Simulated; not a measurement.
According to the unnamed program at the r²SCAN level (PAW), ZrN in the rock salt structure (Fm-3m) relaxes to a = 4.586 Å. Zr has 6 nearest neighbours from 2.29 Å (octahedral); N has 6 nearest neighbours from 2.29 Å (octahedral). Its formation energy from the elements is -1.93 eV/atom, with no fitted shifts.

Electronic character: metallic (no gap).

Measured, for comparison: ΔH_f (eV/atom) -1.89 [room temperature; 298 K; as given in Rico Friedrich, Stefano Curtarolo, The Journal of Chemical Physics (2024), arXiv:2310.18187] against -1.93. The calculation is for a static lattice.

The r²SCAN relaxation kept the symmetry of its start. No spin polarisation was allowed. With an odd number of electrons in the cell and no spin polarisation, the count alone makes it a metal. The references are the lowest solids computed at this level, not always the standard phases (solids in place of the gases). Scalar-relativistic: spin–orbit coupling is off unless named, which matters more the heavier the elements.

Potentials: the earlier of the program's two PAW sets. The files were generated under PBE; for other functionals the program regenerates the frozen cores, and for LDA and PBEsol the local potential too.
